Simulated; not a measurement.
# CH₅Al (singlet): inputs that go wrong at a displaced geometry (v2)

2 inputs are run for CH₅Al (singlet) as typed; the log has to tell whether the result can be used and what must change.

Method: the settings change from run to run; program: unnamed code, Gaussian basis.

18 further runs of the same task are left out: 9 that didn't finish, 9 set aside as unsound or not needed.

**1. The system**

The geometry is a PBE0/def2-TZVP stationary point (not a proven minimum) with its atoms shifted at random (size 0.100 Å).

7 atoms, charge 0, spin multiplicity 1.

Atoms are counted from 1 here; the program's logs count them from 0.

Bond lengths: Al1–C2 1.946 Å, Al1–H3 1.574 Å, Al1–H4 1.669 Å, C2–H5 1.229 Å, C2–H6 0.939 Å, C2–H7 1.104 Å. Angles: C2–Al1–H3 119.6°, C2–Al1–H4 120.8°, H3–Al1–H4 118.9°, Al1–C2–H5 114.8°, Al1–C2–H6 123.5°, Al1–C2–H7 108.6°, H5–C2–H6 104.8°, H5–C2–H7 97.8°, H6–C2–H7 103.9°.

**2. Input 1**

File in.yaml:

```yaml
crystal:
  periodic: [false, false, false]
  atoms:
    - {symbol: Al, position_ang: [0.051589, 0.006767, 0.656884]}
    - {symbol: C, position_ang: [-0.113285, 0.008338, -1.282337]}
    - {symbol: H, position_ang: [-0.036664, 1.366615, 1.444638]}
    - {symbol: H, position_ang: [0.046444, -1.425374, 1.514709]}
    - {symbol: H, position_ang: [-0.056615, -1.102396, -1.804788]}
    - {symbol: H, position_ang: [-0.798026, 0.455173, -1.744150]}
    - {symbol: H, position_ang: [0.813781, 0.425482, -1.714090]}
basis:
  gaussian: {orbitals: cc-pVDZ}
correlation: {method: fic_mrcisd_q, electrons: valence, active_space: {window: {electrons: 2, orbitals: 2}, states: [{multiplicity: 1, irrep: 12, weights: [1]}]}}
scf: {lower_state_search: full}
```

Run with:

```console
dft run in.yaml --threads 1 --pin off --events-out ev --progress --plain --max-ram 2393MiB
```

Log:

```text
Functional definition: HF
  name "HF"
  cite "Fock, Z. Phys. 61, 126 (1930) doi:10.1007/BF01340294"
  parent pbe
  exchange = exact_x
  correlation = 0
1097 factors; integrals over basis functions are off by at most 2.0e-7 eV
mean field evaluation 1: about -7689.4545 eV, gradient 2.4e1 eV
mean field evaluation 2: about -7689.4556 eV, gradient 2.4e1 eV
mean field evaluation 4: about -7691.1039 eV, gradient 1.9e0 eV
mean field evaluation 8: about -7691.1222 eV, gradient 3.0e-4 eV
mean field -7691.12219597 eV, -282.6435274722 hartree, gradient 2.3e-6 eV, S^2 0.000000; 0 other end points of the search recorded, 0 dependent functions left out
reference -7691.12219597 eV, -282.6435274722 hartree; 12, 12 occupied and 45, 45 virtual orbitals, 1097 factors
Error: the irrep 12 is not accepted for these orbitals, which take A, or 1 to 1
```

Wall time 0.57 s (1 thread of Arm Neoverse V2, shared host).

Diagnosis: The run stopped with an error. The symmetry label isn't in the molecule's group. To mend it, name an irrep that the log lists.

**3. Input 2**

File in.yaml:

```yaml
crystal:
  periodic: [false, false, false]
  atoms:
    - {symbol: Al, position_ang: [0.051589, 0.006767, 0.656884]}
    - {symbol: C, position_ang: [-0.113285, 0.008338, -1.282337]}
    - {symbol: H, position_ang: [-0.036664, 1.366615, 1.444638]}
    - {symbol: H, position_ang: [0.046444, -1.425374, 1.514709]}
    - {symbol: H, position_ang: [-0.056615, -1.102396, -1.804788]}
    - {symbol: H, position_ang: [-0.798026, 0.455173, -1.744150]}
    - {symbol: H, position_ang: [0.813781, 0.425482, -1.714090]}
basis:
  gaussian: {orbitals: cc-pVDZ, point_charges: [{charge: -0.50, position_ang: [5.554, 0.790, 0.743]}]}
magnetization: {spin_polarized: false, initial_magnetization: 1}
correlation: {method: ccsd_t, electrons: outside_noble_gas}
accuracy: high
scf: {lower_state_search: off}
```

Launched as before.

Log:

```text
Error: a molecule whose nuclei and cores have a total charge of 24 cannot have a net charge of 0 together with 1 unpaired electrons
```

It took 0.03 s on 1 thread of Arm Neoverse V2, shared host.

Diagnosis: The run was refused. The number of unpaired electrons doesn't fit the electron count. To mend it, make charge and initial_magnetization agree.

**4. How the runs ended**

| input | level | ended | cause | time |
| --- | --- | --- | --- | --- |
| 1 | MRCISD+Q(2,2)/cc-pVDZ | stopped by an error | the symmetry label isn't in the molecule's group | 0.57 s |
| 2 | CCSD(T) on ROHF/cc-pVDZ | refused | the number of unpaired electrons doesn't fit the electron count | 0.03 s |

1 stopped by an error, 1 refused.
